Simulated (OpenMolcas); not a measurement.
**CHNO (SMILES N=C=O) at revTPSS/6-311G(d,p)**

Wanted: a structure relaxation of CHNO. 

The calculation is run with OpenMolcas 26.06.

**1. Starting point**

CHNO: 4 atoms, total charge 0, spin state singlet. SMILES: `N=C=O`. The shape is that of a PBE0-D4/def2-TZVP optimisation. The run starts from this shape.

Bond lengths: N1–C2 1.208 Å, C2–O3 1.161 Å, N1–H4 1.004 Å. Angles: N1–C2–O3 173.0°, C2–N1–H4 125.4°.

**2. A structure relaxation at revTPSS/6-311G(d,p)**

Contents of job.input:

```
* CHNO Kohn-Sham DFT

&GATEWAY
 BasLib
 $CurrDir
 Coord
 4
 bohr
 N      0.95431169    -0.73850497    -0.79859826
 C     -0.87362039     0.30386796     0.08768329
 O     -2.76240165     1.21925130     0.72452100
 H      2.68152137    -0.78461429    -0.01360603
 Basis
 6-311Gss
 Group
 NoSym
>>> EXPORT MOLCAS_MAXITER=40
>>> Do While

&SEWARD

&SCF
 KSDFT
 2
 1.0 MGGA_X_REVTPSS
 1.0 MGGA_C_REVTPSS
 PrOrbitals
 0

&SLAPAF
>>> EndDo
```

The basis set 6-311G** is read from a file made from the Basis Set Exchange's data (not shown).

Run with:

```console
$ export MOLCAS_MEM=1860
$ pymolcas job.input > job.log
```

Log:

```text
--- Start Module: gateway ---

                                              &GATEWAY

                       available to each process: 1.9 GB of memory, 1 thread

 Basis Set     1 Label: N.6-311GSS
 Basis set is read from library:.
 basistype.tbl is not found

 Basis Set     2 Label: C.6-311GSS
 Basis set is read from library:.
 basistype.tbl is not found

 Basis Set     3 Label: O.6-311GSS
 Basis set is read from library:.
 basistype.tbl is not found

 Basis Set     4 Label: H.6-311GSS
 Basis set is read from library:.
 basistype.tbl is not found

++    Symmetry information:
      ---------------------

                    Character Table for C1

                             E
                    a        1  x, y, xy, Rz, z, xz, Ry, yz, Rx, I
--

++    Basis set information:
      ----------------------

      Basis set label: N.6-311GSS.........

      Electronic valence basis set:
      ------------------
      Associated Effective Charge   7.000000 au
      Associated Actual Charge      7.000000 au
      Nuclear Model: Point charge

      Shell  nPrim  nBasis  Cartesian Spherical Contaminant
         s      11       4        X
         p       5       3        X
         d       1       1                 X

      Basis set label: C.6-311GSS.........

      Electronic valence basis set:
      ------------------
      Associated Effective Charge   6.000000 au
      Associated Actual Charge      6.000000 au
      Nuclear Model: Point charge

      Shell  nPrim  nBasis  Cartesian Spherical Contaminant
         s      11       4        X
         p       5       3        X
         d       1       1                 X

      Basis set label: O.6-311GSS.........

      Electronic valence basis set:
      ------------------
      Associated Effective Charge   8.000000 au
      Associated Actual Charge      8.000000 au
      Nuclear Model: Point charge

      Shell  nPrim  nBasis  Cartesian Spherical Contaminant
         s      11       4        X
         p       5       3        X
         d       1       1                 X

      Basis set label: H.6-311GSS.........

      Electronic valence basis set:
      ------------------
      Associated Effective Charge   1.000000 au
      Associated Actual Charge      1.000000 au
      Nuclear Model: Point charge

      Shell  nPrim  nBasis  Cartesian Spherical Contaminant
         s       5       3        X
         p       1       1        X
--

++    Molecular structure info:
      -------------------------

                    ************************************************
                    **** Cartesian Coordinates / bohr, angstrom ****
                    ************************************************

     Center  Label                x              y              z                     x              y              z
        1      N1               0.954312      -0.738505      -0.798598              0.505000      -0.390800      -0.422600
        2      C2              -0.873620       0.303868       0.087683             -0.462300       0.160800       0.046400
        3      O3              -2.762402       1.219251       0.724521             -1.461800       0.645200       0.383400
        4      H4               2.681521      -0.784614      -0.013606              1.419000      -0.415200      -0.007200

                    ***************************************
                    *    InterNuclear Distances / bohr    *
                    ***************************************

               1 N1            2 C2            3 O3            4 H4
    1 N1       0.000000
    2 C2       2.283281        0.000000
    3 O3       4.468407        2.193395        0.000000
    4 H4       1.897786        3.719420        5.847786        0.000000

                    *******************************************
                    *    InterNuclear Distances / angstrom    *
                    *******************************************

               1 N1            2 C2            3 O3            4 H4
    1 N1       0.000000
    2 C2       1.208260        0.000000
    3 O3       2.364579        1.160695        0.000000
    4 H4       1.004265        1.968232        3.094515        0.000000

                    **************************************
                    *    Valence Bond Angles / degree    *
                    **************************************
                          Atom centers                 Phi
                      2 C2       1 N1       4 H4       125.39
                      1 N1       2 C2       3 O3       173.03

           ***************************************************************
           *              Valence Dihedral Angles / degree               *
           ***************************************************************
                    Atom centers                       Phi1     Phi2     Theta
           3 O3       2 C2       1 N1       4 H4        173.03   125.39  -179.95
--

            Nuclear Potential Energy             59.48059407 au

--- Stop Module: gateway /rc=_RC_ALL_IS_WELL_ ---

>>> EXPORT MOLCAS_MAXITER = 40

--- Start Module: seward ---

                                              &SEWARD

                       available to each process: 1.9 GB of memory, 1 thread

[... 44 lines left out ...]
      Nuclear repulsion energy =   59.48059407
[... 66 lines left out ...]
++ Convergence information
                                   [...]      iterations: Energy and convergence statistics
[... 16 lines left out ...]
       Convergence after  12 Iterations
[... 3 lines left out ...]
 *                                             SCF/KS-DFT Program, Final results                                             *
 *                                                       Final Results                                                       *
[... 36 lines left out ...]
      Dipole Moment (debye):
[... 83 lines left out ...]
 Convergence test a la Schlegel.
 Convergence criterion on gradient/para.<=: 3.0E-04
 Convergence criterion on step/parameter<=: 3.0E-04
 Convergence criterion on energy change <=: 0.0E+00
[... 17 lines left out ...]
  force constant weighted redundant internal coordinates.
[... 16 lines left out ...]
Iter      Energy       Change     Norm      Max    Element    Max     Element     Final Energy Update Update   Index
[... 4 lines left out ...]
       +  Value      Threshold Converged? +  Value      Threshold Converged? +
[... 6 lines left out ...]
 Convergence not reached yet!
[... 84 lines left out ...]
Iter      Energy       Change     Norm      Max    Element    Max     Element     Final Energy Update Update   Index
[... 5 lines left out ...]
       +  Value      Threshold Converged? +  Value      Threshold Converged? +
[... 6 lines left out ...]
 Convergence not reached yet!
[... 52 lines left out ...]
Iter      Energy       Change     Norm      Max    Element    Max     Element     Final Energy Update Update   Index
[... 6 lines left out ...]
       +  Value      Threshold Converged? +  Value      Threshold Converged? +
[... 6 lines left out ...]
 Convergence not reached yet!
[... 52 lines left out ...]
Iter      Energy       Change     Norm      Max    Element    Max     Element     Final Energy Update Update   Index
[... 7 lines left out ...]
       +  Value      Threshold Converged? +  Value      Threshold Converged? +
[... 6 lines left out ...]
 Convergence not reached yet!
[... 52 lines left out ...]
Iter      Energy       Change     Norm      Max    Element    Max     Element     Final Energy Update Update   Index
[... 8 lines left out ...]
       +  Value      Threshold Converged? +  Value      Threshold Converged? +
[... 6 lines left out ...]
 Convergence not reached yet!
[... 52 lines left out ...]
Iter      Energy       Change     Norm      Max    Element    Max     Element     Final Energy Update Update   Index
[... 9 lines left out ...]
       +  Value      Threshold Converged? +  Value      Threshold Converged? +
[... 6 lines left out ...]
 Convergence not reached yet!
[... 52 lines left out ...]
Iter      Energy       Change     Norm      Max    Element    Max     Element     Final Energy Update Update   Index
[... 10 lines left out ...]
       +  Value      Threshold Converged? +  Value      Threshold Converged? +
[... 6 lines left out ...]
 Convergence not reached yet!
[... 52 lines left out ...]
Iter      Energy       Change     Norm      Max    Element    Max     Element     Final Energy Update Update   Index
[... 8 lines left out ...]
       +  Value      Threshold Converged? +  Value      Threshold Converged? +
[... 6 lines left out ...]
 Geometry is converged in   8 iterations to a Minimum Structure
[... 7 lines left out ...]
  Geometrical information of the final structure
[... 2 lines left out ...]
  NOTE: on convergence the final predicted structure will be printed here.
[... 3 lines left out ...]
 * Nuclear coordinates of the final structure / bohr     *
[... 8 lines left out ...]
 * Nuclear coordinates of the final structure / angstrom *
[... 60 lines left out ...]
                   Integrals are discarded if absolute value <: 1.00E-14
                   Integral cutoff threshold is set to       <: 1.00E-16

            Nuclear Potential Energy             58.82084906 au

      Basis set specifications :
      Symmetry species         a
      Basis functions           60

 ###############################################################################
 ###     Minimized-density-differences option turned off!                    ###
 ###############################################################################
++    Input section:
      --------------

      Header of the integral files:

      Cartesian coordinates in angstrom:
      -----------------------------------------------------
      No.  Label        X            Y            Z
      -----------------------------------------------------
       1   N1         0.50886743  -0.40207548  -0.44018858
       2   C2        -0.45766289   0.16284782   0.05235450
       3   O3        -1.47260256   0.65045137   0.38701879
       4   H4         1.42129801  -0.41122371   0.00081529
      -----------------------------------------------------
      Nuclear repulsion energy =   58.82084906
--

++    Orbital specifications:
      -----------------------

      Symmetry species               1
                                     a
      Frozen orbitals                0
      Occupied orbitals             11
      Secondary orbitals            49
      Deleted orbitals               0
      Total number of orbitals      60
      Number of basis functions     60
--

      Molecular charge                           0.000

      Numerical integration parameters
      --------------------------------
      Radial quadrature type:                         MHL
      Size of radial grid:                            75
      Lebedev angular grid:                           29
      Angular grid pruned with the crowding factor:  3.00E+00
                                 and fading factor:  6.00E+00
      Screening threshold for integral computation:   1.00E-11
      Radial quadrature accuracy:                     1.00E-25
      Maximum batch size:                             128
      AO values are stored on disk
      The same grid will be used for all iterations.

      DFT functional specifications
      -----------------------------
      Using Libxc version: 6.2.2
      Please cite the following reference:
      S. Lehtola, C. Steigemann, M. J.T. Oliveira, and M. A.L. Marques.,  SoftwareX 7, 1–5 (2018) doi:10.1016/j.softx.2017.11.002

      * revised Tao, Perdew, Staroverov & Scuseria
        - J. P. Perdew, A. Ruzsinszky, G. I. Csonka, L. A. Constantin, and J. Sun.,  Phys. Rev. Lett. 103, 026403 (2009) doi:10.1103/PhysRevLett.103.026403
        - J. P. Perdew, A. Ruzsinszky, G. I. Csonka, L. A. Constantin, and J. Sun.,  Phys. Rev. Lett. 106, 179902 (2011) doi:10.1103/PhysRevLett.106.179902
      * revised TPSS correlation
        - J. P. Perdew, A. Ruzsinszky, G. I. Csonka, L. A. Constantin, and J. Sun.,  Phys. Rev. Lett. 103, 026403 (2009) doi:10.1103/PhysRevLett.103.026403
        - J. P. Perdew, A. Ruzsinszky, G. I. Csonka, L. A. Constantin, and J. Sun.,  Phys. Rev. Lett. 106, 179902 (2011) doi:10.1103/PhysRevLett.106.179902

++    Optimization specifications:
      ----------------------------

      SCF Algorithm: Conventional
      D(i)-D(i-1) density differences are used
      Number of density matrices in core                 5
      Maximum number of NDDO SCF iterations            400
      Maximum number of HF SCF iterations              400
      Threshold for SCF energy change             1.00E-09
      Threshold for density matrix                1.00E-04
      Threshold for Fock matrix                   1.50E-04
      Threshold for linear dependence             1.00E-09
      Threshold at which DIIS is turned on        1.50E-01
      Maximum depth in the DIIS procedure                5
      Maximum depth in the BFGS Hessian update          30
      Threshold at which QNR/C2DIIS is turned on  7.50E-02
      Threshold for Norm(delta) (QNR/C2DIIS)      1.00E-03
      All orbitals punched on: SCFORB
--

      Detected old SCF orbitals

++ Convergence information
                                   [...]      iterations: Energy and convergence statistics

Iter     Tot. [...]      One-elec.       Two-elec.     Energy      Max Dij or  Max Fij      DNorm      TNorm      AccCon     Time
         Energy          Energy          Energy        Change      Delta Norm                                                in Sec.
   1  -168.698047767  -366.728719682   139.209822852   0.00E+00    4.70E-04*   1.68E-04*    4.37E+00   1.08E+02   None         0.
   2  -168.698048191  -366.727777817   139.208880563  -4.24E-07*   6.97E-05    2.28E-05     1.99E-03   1.08E+02   EDIIS        0.
   3  -168.698048192  -366.728692075   139.209794820  -5.09E-10    5.38E-05    1.15E-05     2.69E-04   1.08E+02   c2DIIS       0.

       Convergence after   3 Iterations
--

 *****************************************************************************************************************************
 *                                             SCF/KS-DFT Program, Final results                                             *
 *                                                       Final Results                                                       *
 *****************************************************************************************************************************

::    Total KS-DFT energy                            -168.6980481917
      One-electron energy                            -366.7286920745
      Two-electron energy                             139.2097948203
      Nuclear repulsion energy                         58.8208490625
      Kinetic energy (interpolated)                   168.2037342988
      Virial theorem                                    1.0029387807
      Total spin, S(S+1)                                0.0000000000
      Total spin, S                                     0.0000000000
      Max non-diagonal density matrix element           0.0000538045
      Max non-diagonal Fock matrix element              0.0000114731

      No orbitals printed

++    Molecular charges:
      ------------------

      Mulliken charges per centre
      ---------------------------

                N1      C2      O3      H4
      Total    7.4453  5.5397  8.2614  0.7536

      N-E     -0.4453  0.4603 -0.2614  0.2464

      Total electronic charge=   22.000000

      Total            charge=   -0.000000
--

++    Molecular properties:
      ---------------------

      Charge (e):
                      =   -0.0000
      Dipole Moment (debye):
      Origin of the operator (angstrom)=   -0.4764    0.1468    0.0152
                   X=  1.9739E+00               Y= -1.4748E-01               Z=  7.3333E-01           Total=  2.1109E+00
      Quadrupole Moment (debye*angstrom):
      Origin of the operator (angstrom)=   -0.4764    0.1468    0.0152
                  XX= -1.4043E+01              XY=  4.6055E-01              XZ=  2.0108E+00              YY= -1.7176E+01
                  YZ= -9.8944E-01              ZZ= -1.7173E+01
      In traceless form (debye*angstrom)
                  XX=  3.1311E+00              XY=  6.9082E-01              XZ=  3.0163E+00              YY= -1.5673E+00
                  YZ= -1.4842E+00              ZZ= -1.5638E+00
--

--- Stop Module: last_energy /rc=_RC_ALL_IS_WELL_ ---
--- Module last_energy spent 1 second ---

>>> END DO

.##################.
.# Happy landing! #.
.##################.

    Timing: Wall=25.27 User=21.11 System=4.09
```

It took 26 s on 1 thread of Intel Xeon 6975P-C (Granite Rapids), shared host; peak memory 0.4 GiB.

The path in brief:

| step | energy from the first frame kept (eV) | largest force (eV/Å) |
| --- | --- | --- |
| 0 | 0.0000 | 1.5211 |
| 1 | -0.0186 | 0.3016 |
| 2 | -0.0201 | 0.1684 |
| 3 | -0.0210 | 0.1201 |
| 4 | -0.0214 | 0.0629 |
| 5 | -0.0215 | 0.0184 |
| 6 | -0.0216 | 0.0130 |
| 7 | -0.0216 | 0.0100 |

After the run. Bond lengths: N1–C2 1.223 Å, C2–O3 1.175 Å, N1–H4 1.013 Å. Angles: N1–C2–O3 171.6°, C2–N1–H4 122.7°.

**3. Summary of results**

At revTPSS/6-311G**:

| quantity | value |
| --- | --- |
| total energy at the end | -168.69805 Eh |
| dipole moment | 2.11 D |
| HOMO energy | -7.24 eV |
| LUMO energy | -0.72 eV |
| HOMO–LUMO gap | 6.52 eV |

In words: At the final geometry: Bond lengths: N1–C2 1.223 Å, C2–O3 1.175 Å, N1–H4 1.013 Å. Angles: N1–C2–O3 171.6°, C2–N1–H4 122.7°. The optimisation took 7 steps and changed the energy by -0.022 eV. Mulliken charges run from -0.45 on N1 to +0.46 on C2; they depend strongly on the basis.
